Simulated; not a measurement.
# B₂H₅ (doublet): correlated methods under varied settings at distance B1–H4 along a hydrogen transfer = 1.790 Å

Aim: run B₂H₅ (doublet) at one geometry under a spread of methods and options, and see what each costs and gives.

The runs use an electronic-structure code, Gaussian basis; the settings change from run to run.

7 further runs of the same task are left out: 4 that didn't finish, 3 set aside as unsound or not needed.

## (1) The geometry

The geometry derives from fragments relaxed apart (PBE0/def2-TZVP) and kept rigid, so it is no stationary point. A hydrogen atom is moved between rigid fragments.

7 atoms, charge 0, spin multiplicity 2.

Atoms are counted from 1 here; the program's logs count them from 0.

Bond lengths: B1–H2 1.193 Å, B1–H3 1.193 Å, H4–B5 1.269 Å, B5–H6 1.191 Å, B5–H7 1.191 Å. Angles: H2–B1–H3 120.0°, H4–B5–H6 115.3°, H4–B5–H7 115.3°, H6–B5–H7 129.4°.

## (2) BCCD on ROHF/cc-pVDZ

File in.yaml:

```yaml
crystal:
  periodic: [false, false, false]
  atoms:
    - {symbol: B, position_ang: [-1.532720, 0.000000, 0.000000]}
    - {symbol: H, position_ang: [-2.129454, 1.033571, 0.000000]}
    - {symbol: H, position_ang: [-2.129454, -1.033571, 0.000000]}
    - {symbol: H, position_ang: [0.257280, 0.000000, 0.000000]}
    - {symbol: B, position_ang: [1.526280, 0.000000, 0.000000]}
    - {symbol: H, position_ang: [2.035353, 0.000000, 1.077008]}
    - {symbol: H, position_ang: [2.035353, 0.000000, -1.077008]}
basis:
  gaussian: {orbitals: cc-pVDZ}
magnetization: {spin_polarized: false, initial_magnetization: 1}
correlation: {method: bccd, electrons: outside_noble_gas}
```

Started as:

```
$ dft run in.yaml --threads 1 --pin off --events-out ev --progress --plain --max-ram 2393MiB
```

Standard output:

```text
Functional definition: HF
  name "HF"
  cite "Fock, Z. Phys. 61, 126 (1930) doi:10.1007/BF01340294"
  parent pbe
  exchange = exact_x
  correlation = 0
477 factors; integrals over basis functions are off by at most 1.6e-3 eV
mean field evaluation 1: about -1416.7106 eV, gradient 1.2e1 eV
mean field evaluation 2: about -1416.7101 eV, gradient 1.2e1 eV
mean field evaluation 4: about -1417.8931 eV, gradient 6.5e-1 eV
mean field evaluation 8: about -1417.9017 eV, gradient 1.6e-3 eV
mean field evaluation 16: about -1416.4547 eV, gradient 1.0e1 eV
mean field evaluation 32: about -1417.8653 eV, gradient 1.5e0 eV
mean field evaluation 64: about -1416.0632 eV, gradient 2.3e-6 eV
mean field evaluation 96: about -1416.0307 eV, gradient 2.3e0 eV
mean field evaluation 128: about -1417.8452 eV, gradient 1.6e0 eV
mean field -1417.90165824 eV, -52.1069248522 hartree, gradient 9.7e-7 eV, S^2 0.750000; 10 other end points of the search recorded, 0 dependent functions left out
mean field evaluation 160: about -1417.8850 eV, gradient 8.9e-1 eV
determinant -1417.90165824 eV, -52.1069248522 hartree, with singles and doubles -1423.75347220 eV, -52.3219750486 hartree
determinant -1417.35617529 eV, -52.0868787235 hartree, with singles and doubles -1423.31048833 eV, -52.3056956918 hartree
determinant -1416.06316359 eV, -52.0393614198 hartree, with singles and doubles -1422.28154603 eV, -52.2678827597 hartree
determinant -1417.90165824 eV, -52.1069248522 hartree, with singles and doubles -1423.75345208 eV, -52.3219743092 hartree
determinant -1417.35617529 eV, -52.0868787235 hartree, with singles and doubles -1423.31066078 eV, -52.3057020290 hartree
2 core orbitals not correlated: weight in the atoms' cores, before any rotation towards them, 1.000 or more for the frozen orbitals, at most 0.000 for the correlated occupied ones
reference -1417.90165824 eV, -52.1069248522 hartree; 6, 5 occupied and 45, 46 virtual orbitals, 477 factors
second order -4.58130253 eV of doubles, -0.05327058 eV of singles
cycle   1  -5.85209925 eV  change   -3.1e-4 eV  update   3.0e-3
cycle   2  -5.85030596 eV  change    1.8e-3 eV  update   1.3e-3
cycle   3  -5.84992054 eV  change    3.9e-4 eV  update   5.6e-4
cycle   4  -5.85004226 eV  change   -1.2e-4 eV  update   1.6e-4
cycle   5  -5.85004396 eV  change   -1.7e-6 eV  update   5.7e-5
cycle   6  -5.85003727 eV  change    6.7e-6 eV  update   2.1e-5
cycle   7  -5.85004164 eV  change   -4.4e-6 eV  update   6.9e-6
Total energy: -1423.75169989 eV, -52.3219099173 hartree
```

Run time: 4.4 s. Hardware: 1 thread of Arm Neoverse V2, shared host.

From the report: correlation -5.8500 eV; largest double amplitude 0.04.

## (3) NEVPT2(3,2)/STO-3G

in.yaml: that of step 2 with these lines changed.

```diff
@@ -11,4 +11,5 @@
 basis:
-  gaussian: {orbitals: cc-pVDZ}
+  gaussian: {orbitals: STO-3G}
 magnetization: {spin_polarized: false, initial_magnetization: 1}
-correlation: {method: bccd, electrons: outside_noble_gas}
+hamiltonian: {pseudopotentials: {relativity: scalar}}
+correlation: {method: sc_nevpt2, electrons: all, active_space: {window: {electrons: 3, orbitals: 2}}}
```

The command is unchanged.

Standard output:

```text
Functional definition: HF
  name "HF"
  cite "Fock, Z. Phys. 61, 126 (1930) doi:10.1007/BF01340294"
  parent pbe
  exchange = exact_x
  correlation = 0
189 factors; integrals over basis functions are off by at most 4.3e-5 eV
mean field evaluation 1: about -1398.6601 eV, gradient 1.4e1 eV
mean field evaluation 2: about -1398.6887 eV, gradient 1.4e1 eV
mean field evaluation 4: about -1400.2384 eV, gradient 3.8e-1 eV
mean field evaluation 8: about -1400.2381 eV, gradient 7.6e-5 eV
mean field evaluation 16: about -1400.2372 eV, gradient 3.3e-1 eV
mean field -1400.23805036 eV, -51.4577992353 hartree, gradient 5.1e-7 eV, S^2 0.750000; 4 other end points of the search recorded, 0 dependent functions left out
reference -1400.23805036 eV, -51.4577992353 hartree; 8, 7 occupied and 7, 8 virtual orbitals, 189 factors
state -1400.23805036 eV, -51.4577992353 hartree
state -1400.23805036 eV, -51.4577992353 hartree; corrected -1402.00320370 eV, -51.5226674239 hartree
WARN: 1 active orbitals are nearly empty or full. The corrections depend on them more than the energy does, and are more stable in an active space without them
Total energy: -1402.00320370 eV, -51.5226674239 hartree
Relativity: scalar
```

It took 0.09 s on 1 thread of Arm Neoverse V2, shared host.

From the report: 1 determinant; active occupations 2.00, 1.00. The report marks this result as in doubt.

## (4) CCSD(T) on ROHF/6-31G

in.yaml: that of step 3 with these lines changed.

```diff
@@ -11,5 +11,4 @@
 basis:
-  gaussian: {orbitals: STO-3G}
+  gaussian: {orbitals: 6-31G, fitting: {mean_field: def2-universal-jkfit}}
 magnetization: {spin_polarized: false, initial_magnetization: 1}
-hamiltonian: {pseudopotentials: {relativity: scalar}}
-correlation: {method: sc_nevpt2, electrons: all, active_space: {window: {electrons: 3, orbitals: 2}}}
+correlation: {method: ccsd_t, electrons: all}
```

Same command.

Standard output:

```text
Functional definition: HF
  name "HF"
  cite "Fock, Z. Phys. 61, 126 (1930) doi:10.1007/BF01340294"
  parent pbe
  exchange = exact_x
  correlation = 0
240 factors; integrals over basis functions are off by at most 5.0e-2 eV
mean field evaluation 1: about -1416.0814 eV, gradient 1.2e1 eV
mean field evaluation 2: about -1417.0662 eV, gradient 3.3e0 eV
mean field evaluation 4: about -1417.1860 eV, gradient 2.1e-1 eV
mean field evaluation 8: about -1417.0662 eV, gradient 3.3e0 eV
mean field evaluation 16: about -1415.9524 eV, gradient 9.0e0 eV
mean field evaluation 32: about -1416.8949 eV, gradient 2.9e0 eV
mean field evaluation 64: about -1416.5107 eV, gradient 4.3e0 eV
mean field evaluation 96: about -1416.6335 eV, gradient 6.8e-2 eV
mean field -1417.18675584 eV, -52.0806526734 hartree, gradient 1.2e-6 eV, S^2 0.750000; 10 other end points of the search recorded, 0 dependent functions left out
mean field evaluation 128: about -1417.2587 eV, gradient 2.3e-1 eV
determinant -1417.18675584 eV, -52.0806526734 hartree, with singles and doubles -1420.88569175 eV, -52.2165860607 hartree
determinant -1416.63348901 eV, -52.0603204926 hartree, with singles and doubles -1420.49464743 eV, -52.2022154473 hartree
determinant -1415.26782296 eV, -52.0101331906 hartree, with singles and doubles -1419.39102480 eV, -52.1616580638 hartree
determinant -1417.18675584 eV, -52.0806526734 hartree, with singles and doubles -1420.88559549 eV, -52.2165825234 hartree
determinant -1416.63348901 eV, -52.0603204926 hartree, with singles and doubles -1420.49497011 eV, -52.2022273054 hartree
reference -1417.18675584 eV, -52.0806526734 hartree; 8, 7 occupied and 20, 21 virtual orbitals, 240 factors
second order -2.77770365 eV of doubles, -0.04017903 eV of singles
cycle   1  -3.69884395 eV  change   -4.3e-6 eV  update   1.8e-6
perturbative correction -0.05313131 eV, -0.0019525395 hartree
Total energy: -1420.93873109 eV, -52.2185352208 hartree
```

It took 1.4 s on 1 thread of Arm Neoverse V2, shared host.

From the report: correlation -3.7520 eV; T1 0.012; largest double amplitude 0.04.

## (5) BCCD on UHF/cc-pVDZ

in.yaml: that of step 4 with these lines changed.

```diff
@@ -11,4 +11,4 @@
 basis:
-  gaussian: {orbitals: 6-31G, fitting: {mean_field: def2-universal-jkfit}}
-magnetization: {spin_polarized: false, initial_magnetization: 1}
-correlation: {method: ccsd_t, electrons: all}
+  gaussian: {orbitals: cc-pVDZ}
+magnetization: {spin_polarized: true, initial_magnetization: 1}
+correlation: {method: bccd, electrons: outside_noble_gas}
```

The command is unchanged.

Standard output:

```text
Functional definition: HF
  name "HF"
  cite "Fock, Z. Phys. 61, 126 (1930) doi:10.1007/BF01340294"
  parent pbe
  exchange = exact_x
  correlation = 0
477 factors; integrals over basis functions are off by at most 1.6e-3 eV
mean field evaluation 1: about -1416.7228 eV, gradient 1.0e1 eV
mean field evaluation 2: about -1416.7223 eV, gradient 1.0e1 eV
mean field evaluation 4: about -1417.9818 eV, gradient 8.8e-1 eV
mean field evaluation 8: about -1417.9992 eV, gradient 2.7e-3 eV
mean field evaluation 16: about -1418.0001 eV, gradient 3.8e-2 eV
mean field evaluation 32: about -1417.4737 eV, gradient 1.1e-5 eV
mean field evaluation 64: about -1417.5290 eV, gradient 6.0e0 eV
mean field evaluation 96: about -1417.4663 eV, gradient 5.0e-1 eV
mean field evaluation 128: about -1410.3555 eV, gradient 5.7e-1 eV
mean field evaluation 160: about -1410.3464 eV, gradient 5.3e-1 eV
mean field evaluation 192: about -1417.5929 eV, gradient 4.6e0 eV
mean field -1417.99915801 eV, -52.1105079025 hartree, gradient 1.3e-6 eV, S^2 0.761795; 9 other end points of the search recorded, 0 dependent functions left out
determinant -1417.99915801 eV, -52.1105079025 hartree, with singles and doubles -1423.75470196 eV, -52.3220202413 hartree
determinant -1417.47368073 eV, -52.0911969688 hartree, with singles and doubles -1423.31196322 eV, -52.3057498927 hartree
determinant -1416.16748543 eV, -52.0431951767 hartree, with singles and doubles -1422.28239279 eV, -52.2679138774 hartree
determinant -1417.99915801 eV, -52.1105079025 hartree, with singles and doubles -1423.75472443 eV, -52.3220210673 hartree
determinant -1417.47368073 eV, -52.0911969688 hartree, with singles and doubles -1423.31234702 eV, -52.3057639972 hartree
2 core orbitals not correlated: weight in the atoms' cores, before any rotation towards them, 1.000 or more for the frozen orbitals, at most 0.000 for the correlated occupied ones
reference -1417.99915801 eV, -52.1105079025 hartree; 6, 5 occupied and 45, 46 virtual orbitals, 477 factors
second order -4.53755916 eV of doubles, -0.00000000 eV of singles
cycle   1  -5.75332291 eV  change    2.2e-3 eV  update   1.8e-3
cycle   2  -5.75256707 eV  change    7.6e-4 eV  update   5.8e-4
cycle   3  -5.75260410 eV  change   -3.7e-5 eV  update   2.4e-4
cycle   4  -5.75272058 eV  change   -1.2e-4 eV  update   6.2e-5
cycle   5  -5.75273091 eV  change   -1.0e-5 eV  update   2.2e-5
cycle   6  -5.75273032 eV  change    5.9e-7 eV  update   8.4e-6
Total energy: -1423.75188832 eV, -52.3219168422 hartree
```

Wall time 4.8 s (1 thread of Arm Neoverse V2, shared host).

From the report: ⟨S²⟩ of the determinant 0.762 (pure doublet: 0.75); correlation -5.7527 eV; largest double amplitude 0.04.

## (6) The runs in one table

Where basis and cores are those of an earlier UCCSDT(Q)/cc-pVDZ run (-1423.8794 eV), and the state is the same kind, the miss against it is given. † marks a result that the program doubts.

```tsv
level	correlated	functions	energy (eV)	from UCCSDT(Q) (meV)	time
BCCD on ROHF/cc-pVDZ	outside noble gas	53	-1423.7517	127.7	4.4 s
NEVPT2(3,2)/STO-3G (relativity set) †	all	15	-1402.0032		0.09 s
CCSD(T) on ROHF/6-31G	all	28	-1420.9387		1.4 s
BCCD on UHF/cc-pVDZ	outside noble gas	53	-1423.7519	127.5	4.8 s
```

## (7) What came out

```
quantity                                          value
    runs                                              4
quickest  NEVPT2(3,2)/STO-3G (relativity set) †, 0.09 s
 slowest                     BCCD on UHF/cc-pVDZ, 4.8 s
```

**Reading.** Total energies in different bases, with other cores or another treatment of relativity can't be set against each other. BCCD on UHF/cc-pVDZ took 54 times as long as NEVPT2(3,2)/STO-3G (relativity set) †; the jobs differ in more than the method. Among the correlated runs with a miss given, it spans +127 to +128 meV.
